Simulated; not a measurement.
Problem. Na (bcc (W type), Im-3m) is relaxed with DFT-LDA with PAW potentials. What lattice parameters of the conventional cell result?

Solution. a = 4.053 Å.

Measured, for comparison: a (Å) 4.214 [static lattice; 0 K; as given in Daniel Mejia-Rodriguez, S. B. Trickey, Physical review. B. (2018), arXiv:1807.09216] against 4.053. The calculation is for a static lattice.

The cell was relaxed with LDA under the symmetry of its start.

Potentials: the later of the program's two PAW sets.
